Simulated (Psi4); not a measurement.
# A workflow on N2O (nitrous oxide)

Wanted: a geometry optimisation (B3LYP-D3(BJ)/def2-SVP), then vibrational wavenumbers, then a single-point energy (SCS-MP2/aug-cc-pVDZ) of N2O (nitrous oxide). 

The calculation is run with Psi4 1.11.

**Measured values to compare with.**

NIST CCCBDB quotes, for the gas: dipole moment 0.17 D.

The runs below are set against these values where they give the same quantity.

### 1 The molecule

N2O: 3 atoms, total charge 0, spin state singlet. As SMILES, `N#[N+][O-]`. The shape is that of a PBE0-D4/def2-TZVP optimisation. The run starts from this shape.

Bond lengths: N1–N2 1.118 Å, N2–O3 1.174 Å. Angles: N1–N2–O3 180.0°.

### 2 A structure relaxation at B3LYP-D3(BJ)/def2-SVP (density fitting) (run 1)

Contents of calc.in:

```
memory 1600 MB

molecule system {
  N     -0.511700     1.001300    -0.167900
  N     -0.008400     0.016500    -0.002800
  O      0.520100    -1.017800     0.170700
  units angstrom
  symmetry c1
}

set {
  basis        def2-SVP
  reference    rks
  geom_maxiter 60
}

e = optimize("b3lyp-d3bj2b")
print_variables()
```

Started as:

```bash
$ psi4 calc.in calc.out -n 1
```

calc.out:

```text
Psi4 1.11 release

gradient() will perform analytic gradient computation.

   => Loading Basis Set <=

    Name: DEF2-SVP
    Role: ORBITAL
    Keyword: BASIS

   => B3LYP-D3(BJ): Empirical Dispersion <=

        s6 =       1.000000
        s8 =       1.988900
        a1 =       0.398100
        a2 =       4.421100

         ---------------------------------------------------------
                                   SCF
                              RKS Reference
                        1 Threads,   1525 MiB Core
         ---------------------------------------------------------

  ==> Geometry <==

    Molecular point group: c1
    Full point group: C1v

    Geometry (in Angstrom), charge = 0, multiplicity = 1:

       Center              X                  Y                   Z               Mass
    ------------   -----------------  -----------------  -----------------  -----------------
         N            0.000031681980     0.000038850895     1.189253039876    14.003074004430
         N            0.000031681980     0.000038850895     0.071040206825    14.003074004430
         O           -0.000055473270    -0.000068025616    -1.103349409521    15.994914619570

  Running in c1 symmetry.

  Rotational constants: A = 391308416.38910  B =      0.42843  C =      0.42843 [cm^-1]
  Rotational constants: A = 11731131198537.65820  B =  12844.01759  C =  12844.01758 [MHz]
  Nuclear repulsion =   61.347861729966489

  Charge       = 0
  Multiplicity = 1
  Electrons    = 22
  Nalpha       = 11
  Nbeta        = 11

  ==> Algorithm <==

  SCF Algorithm Type is DF.
  DIIS enabled.
  MOM disabled.
  Fractional occupation disabled.
  Guess Type is SAD.
  Energy threshold   = 1.00e-08
  Density threshold  = 1.00e-08
  Integral threshold = 1.00e-12

  ==> Primary Basis <==

  Basis Set: DEF2-SVP
    Blend: DEF2-SVP
    Number of shells: 18
    Number of basis functions: 42
    Number of Cartesian functions: 45
    Spherical Harmonics?: true
    Max angular momentum: 2

  ==> DFT Potential <==

   => LibXC <=

    Version 7.1.2

   => Composite Functional: B3LYP-D3BJ2B <=

    B3LYP-d3bj2b Hyb-GGA Exchange-Correlation Functional

    Deriv               =              1
    GGA                 =           TRUE
    Meta                =          FALSE

    Exchange Hybrid     =           TRUE
    MP2 Hybrid          =          FALSE

   => Exchange Functionals <=

    0.0800   Slater exchange
    0.7200         Becke 88

   => Exact (HF) Exchange <=

    0.2000               HF

   => Correlation Functionals <=

    0.1900   Vosko, Wilk & Nusair (VWN5_RPA)
    0.8100   Lee, Yang & Parr

   => LibXC Density Thresholds  <==

    XC_HYB_GGA_XC_B3LYP:  1.00E-15

   => Molecular Quadrature <=

    Radial Scheme          =       TREUTLER
    Pruning Scheme         =           NONE
    Nuclear Scheme         =       TREUTLER

    Blocking Scheme        =         OCTREE
    BS radius alpha        =              1
    Pruning alpha          =              1
    Radial Points          =             75
    Spherical Points       =            302
    Total Points           =          63026
    Total Blocks           =            540
    Max Points             =            254
    Max Functions          =             42
    Weights Tolerance      =       1.00E-15

   => Loading Basis Set <=

    Name: (DEF2-SVP AUX)
    Role: JKFIT
    Keyword: DF_BASIS_SCF

  ==> Integral Setup <==

  DFHelper Memory: AOs need 0.004 GiB; user supplied 1.046 GiB.
  SCF_SUBTYPE=INCORE selected. In-core MEM_DF algorithm will be used.
  Using in-core AOs.

  ==> MemDFJK: Density-Fitted J/K Matrices <==

    J tasked:                   Yes
    K tasked:                   Yes
    wK tasked:                   No
    Memory [MiB]:              1071
    Algorithm:                 Core
    Schwarz Cutoff:           1E-12
    Mask sparsity (%):       0.1134
    Fitting Condition:        1E-10

   => Auxiliary Basis Set <=

  Basis Set: (DEF2-SVP AUX)
    Blend: DEF2-UNIVERSAL-JKFIT
    Number of shells: 75
    Number of basis functions: 231
    Number of Cartesian functions: 279
    Spherical Harmonics?: true
    Max angular momentum: 4

  Cached 100.0% of DFT collocation blocks in 0.072 [GiB].

  Minimum eigenvalue in the overlap matrix is 1.6601089894E-03.
  Reciprocal condition number of the overlap matrix is 4.4459846535E-04.
    Using symmetric orthogonalization.

  ==> Pre-Iterations <==

  SCF Guess: Superposition of Atomic Densities via on-the-fly atomic UHF (no occupation information).

   -------------------------
    Irrep   Nso     Nmo
   -------------------------
     A         42      42
   -------------------------
    Total      42      42
   -------------------------

  ==> Iterations <==

                           Total Energy        Delta E     RMS |[F,P]|

   @DF-RKS iter SAD:  -184.34219656204408   -1.84342e+02   0.00000e+00
[... 1 line left out ...]
   @DF-RKS iter   2:  -184.27579306199175    1.56681e-01   1.89533e-02 ADIIS/DIIS
[... 1 line left out ...]
   @DF-RKS iter   4:  -184.51611285176864   -2.13402e-02   3.10003e-03 ADIIS/DIIS
[... 1 line left out ...]
   @DF-RKS iter   6:  -184.52302977378463   -6.32868e-05   2.58851e-05 DIIS
[... 1 line left out ...]
   @DF-RKS iter   8:  -184.52303026876791   -3.28123e-09   5.06050e-07 DIIS
[... 1 line left out ...]
   @DF-RKS iter  10:  -184.52303026895510   -3.01270e-12   4.25299e-09 DIIS
[... 26 lines left out ...]
    Final Occupation by Irrep:
[... 9 lines left out ...]
    Nuclear Repulsion Energy =             61.3478617299664890
[... 1 line left out ...]
    Two-Electron Energy =                 144.0388476219678182
[... 1 line left out ...]
    Empirical Dispersion Energy =          -0.0017914814992408
[... 1 line left out ...]
    Total Energy =                       -184.5230302689550967
[... 15 lines left out ...]
 Dipole Y            :          0.0000356           -0.0000006            0.0000350
[... 72 lines left out ...]
    Weights Tolerance      =       1.00E-15
[... 43 lines left out ...]
	Measures of convergence in internal coordinates in au.
[... 6 lines left out ...]
	  Convergence Criteria     1.00e-06 *    3.00e-04 *             o    1.20e-03 *             o~
[... 125 lines left out ...]
                           Total Energy        Delta E     RMS |[F,P]|
[... 2 lines left out ...]
   @DF-RKS iter   1:  -184.52325679160808   -1.74105e-02   5.66123e-04 ADIIS/DIIS
[... 1 line left out ...]
   @DF-RKS iter   3:  -184.52341847422124   -8.81028e-04   2.80618e-04 ADIIS/DIIS
[... 1 line left out ...]
   @DF-RKS iter   5:  -184.52347757337265   -2.74940e-06   5.08899e-06 DIIS
[... 1 line left out ...]
   @DF-RKS iter   7:  -184.52347759270253   -1.47821e-10   4.00236e-08 DIIS
[... 1 line left out ...]
  Energy and wave function converged.
[... 12 lines left out ...]
  @DF-RKS Final Energy:  -184.52347759270344
[... 4 lines left out ...]
    One-Electron Energy =                -371.0136405134759912
[... 1 line left out ...]
    DFT Exchange-Correlation Energy =     -18.0204705605734823
[... 1 line left out ...]
    VV10 Nonlocal Energy =                  0.0000000000000000
[... 15 lines left out ...]
 Dipole X            :          0.0000000            0.0000000            0.0000000
[... 1 line left out ...]
 Dipole Z            :          0.0061357           -0.0090220           -0.0028863
[... 82 lines left out ...]
	                                 ==> Convergence Check <==
[... 6 lines left out ...]
	   Step    Total Energy     Delta E     Max Force     RMS Force      Max Disp      RMS Disp
[... 65 lines left out ...]
    Weights Tolerance      =       1.00E-15
[... 21 lines left out ...]
   @DF-RKS iter   0:  -184.52107419662153   -1.84521e+02   1.60471e-04
[... 1 line left out ...]
   @DF-RKS iter   2:  -184.52346363636784    1.61800e-05   1.72231e-04 ADIIS/DIIS
[... 1 line left out ...]
   @DF-RKS iter   4:  -184.52348387967308   -1.26085e-06   7.59628e-06 DIIS
[... 1 line left out ...]
   @DF-RKS iter   6:  -184.52348391784983   -4.00576e-10   6.49234e-08 DIIS
[... 1 line left out ...]
  Energy and wave function converged.
[... 31 lines left out ...]
  @DF-RKS Final Energy:  -184.52348391785250
[... 4 lines left out ...]
    One-Electron Energy =                -370.8987890449840847
[... 1 line left out ...]
    DFT Exchange-Correlation Energy =     -18.0185937628857538
[... 1 line left out ...]
    VV10 Nonlocal Energy =                  0.0000000000000000
[... 15 lines left out ...]
 Dipole X            :          0.0000000           -0.0000000            0.0000000
[... 1 line left out ...]
 Dipole Z            :          0.0066961           -0.0090303           -0.0023342
[... 10 lines left out ...]
  ==> Geometry <==

    Molecular point group: c1
    Full point group: C_inf_v

    Geometry (in Angstrom), charge = 0, multiplicity = 1:

       Center              X                  Y                   Z               Mass
    ------------   -----------------  -----------------  -----------------  -----------------
         N            0.000000000003     0.000004912365     1.200023247880    14.003074004430
         N            0.000000000003     0.000004912365     0.069861036302    14.003074004430
         O           -0.000000000005    -0.000008601261    -1.111746078764    15.994914619570

  Nuclear repulsion =   60.841386573032452

   => Molecular Quadrature <=

    Radial Scheme          =       TREUTLER
    Pruning Scheme         =           NONE
    Nuclear Scheme         =       TREUTLER

    Blocking Scheme        =         OCTREE
    BS radius alpha        =              1
    Pruning alpha          =              1
    Radial Points          =             75
    Spherical Points       =            302
    Total Points           =          63034
    Total Blocks           =            536
    Max Points             =            256
    Max Functions          =             42
    Weights Tolerance      =       1.00E-15

  -Total Gradient:
     Atom            X                  Y                   Z
    ------   -----------------  -----------------  -----------------
       1       -0.000000000000    -0.000000843384    -0.000103489178
       2        0.000000000001     0.000001648366    -0.000018340146
       3       -0.000000000000    -0.000000803429     0.000130772765

	total time  =          1 seconds =       0.02 minutes

    			-----------------------------------------

    			 OPTKING 3.0: for geometry optimizations

    			        with contributions from

    			-----------------------------------------

	                            ===> Fragment 1 <==

	 Z (Atomic Numbers)          Masses                          Geom
	       7.000000            14.003074          0.00000000  0.00000928  2.26771528
	       7.000000            14.003074          0.00000000  0.00000928  0.13201823
	       8.000000            15.994915         -0.00000000 -0.00001625 -2.10089561

	 - Coordinate -           - BOHR/RAD -       - ANG/DEG -
	 R(1,2)           =         2.135697           1.130162
	 R(2,3)           =         2.232914           1.181607
	 L(1,2,3)         =         3.141593         180.000000
	 l(1,2,3)         =         3.141604         180.000655

	        --- Internal Coordinate Step in ANG or DEG, aJ/ANG or AJ/DEG ---
	-------------------------------------------------------------------------------
	           Coordinate      Previous         Force          Change          New
	           ----------      --------        ------          ------        ------
	               R(1,2)       1.13016        0.00088        0.00004       1.13020
	               R(2,3)       1.18161        0.00105        0.00006       1.18167
	             L(1,2,3)     180.00000       -0.00000        0.00001     180.00001
	             l(1,2,3)     180.00066       -0.00000       -0.00041     180.00024
	-------------------------------------------------------------------------------

	                                 ==> Convergence Check <==

	Measures of convergence in internal coordinates in au.

	Criteria marked as inactive (o), active & met (*), and active & unmet ( ).

	----------------------------------------------------------------------------------------------
	   Step    Total Energy     Delta E     Max Force     RMS Force      Max Disp      RMS Disp
	----------------------------------------------------------------------------------------------
	  Convergence Criteria     1.00e-06 *    3.00e-04 *             o    1.20e-03 *             o
	----------------------------------------------------------------------------------------------
	     3    -184.52348392   -6.33e-06      1.28e-04 *    8.32e-05 o    1.17e-04 *    7.05e-05 o  ~
	----------------------------------------------------------------------------------------------

Next Geometry in Ang
	Fragment 1 (Ang)

	    N  -0.0000000410   0.0000063243   1.2000716413
	    N   0.0000000802   0.0000021506   0.0698676948
	    O  -0.0000000392  -0.0000072514  -1.1118011307

    Final optimized geometry and variables:
    Molecular point group: c1
    Full point group: C_inf_v

    Geometry (in Angstrom), charge = 0, multiplicity = 1:

    N            0.000000000003     0.000004912365     1.200023247880
    N            0.000000000003     0.000004912365     0.069861036302
    O           -0.000000000005    -0.000008601261    -1.111746078764

  Variable Map:
  ----------------------------------------------------------------------------
  "B3LYP-D3(BJ) DISPERSION CORRECTION ENERGY" =>      -0.001789303697
  "CURRENT ENERGY"                            =>    -184.523483917853
  "CURRENT REFERENCE ENERGY"                  =>    -184.523483917853
  "DD SOLVATION ENERGY"                       =>       0.000000000000
  "DFT FUNCTIONAL TOTAL ENERGY"               =>    -184.521694614156
  "DFT TOTAL ENERGY"                          =>    -184.523483917853
  "DFT VV10 ENERGY"                           =>       0.000000000000
  "DFT XC ENERGY"                             =>     -18.018593762886
  "DISPERSION CORRECTION ENERGY"              =>      -0.001789303697
  "GRID ELECTRONS ALPHA"                      =>      11.000000105277
  "GRID ELECTRONS BETA"                       =>      11.000000105277
  "GRID ELECTRONS TOTAL"                      =>      22.000000210553
  "NUCLEAR REPULSION ENERGY"                  =>      60.841386573032
  "ONE-ELECTRON ENERGY"                       =>    -370.898789044984
  "OPTIMIZATION ITERATIONS"                   =>       3.000000000000
  "PCM POLARIZATION ENERGY"                   =>       0.000000000000
  "PE ENERGY"                                 =>       0.000000000000
  "SCF ITERATION ENERGY"                      =>    -184.523483917853
  "SCF ITERATIONS"                            =>       7.000000000000
  "SCF TOTAL ENERGY"                          =>    -184.523483917853
  "TWO-ELECTRON ENERGY"                       =>     143.554301620682
  "XC GRID RADIAL POINTS"                     =>      75.000000000000
  "XC GRID SPHERICAL POINTS"                  =>     302.000000000000
  "XC GRID TOTAL POINTS"                      =>   63034.000000000000

  Array Variable Map:
  ----------------------------------------------------------------------------
  "-D GRADIENT"                               =>       0.000000000000 ... -0.000061590406 3 by 3
  "B3LYP-D3(BJ) DISPERSION CORRECTION GRADIENT" =>       0.000000000000 ... -0.000061590406 3 by 3
  "CURRENT DIPOLE"                            =>       0.000000000001 ... -0.002334186334 1 by 3
  "CURRENT GRADIENT"                          =>      -0.000000000000 ... 0.000130772765 3 by 3
  "DFT TOTAL GRADIENT"                        =>      -0.000000000000 ... 0.000130772765 3 by 3
  "DISPERSION CORRECTION GRADIENT"            =>       0.000000000000 ... -0.000061590406 3 by 3
  "SCF DIPOLE"                                =>       0.000000000001 ... -0.002334186334 1 by 3
  "SCF TOTAL ENERGIES"                        =>    -184.521074196622 ... -184.523483917853 1 by 8
  "SCF TOTAL GRADIENT"                        =>      -0.000000000000 ... 0.000130772765 3 by 3

    Psi4 run time: 0:00:07.74

[set-up sections that repeat, and orbital energies of the middle runs, are left out above]
```

The script printed:

```text
Optimizer: Optimization complete!
```

Run time: 9.3 s. Hardware: 1 thread of Intel Xeon Platinum 8259CL at 2.50GHz (Skylake/Cascade Lake), shared host; peak memory 0.31 GiB.

The path in brief:

```
step  energy from the first frame kept (eV)  largest force (eV/Å)
   0                                 0.0000                1.6478
   1                                -0.0122                0.1817
   2                                -0.0123                0.0067
```

After the run. Bond lengths: N1–N2 1.130 Å, N2–O3 1.182 Å. Angles: N1–N2–O3 180.0°.

[end of part 1 of 2]
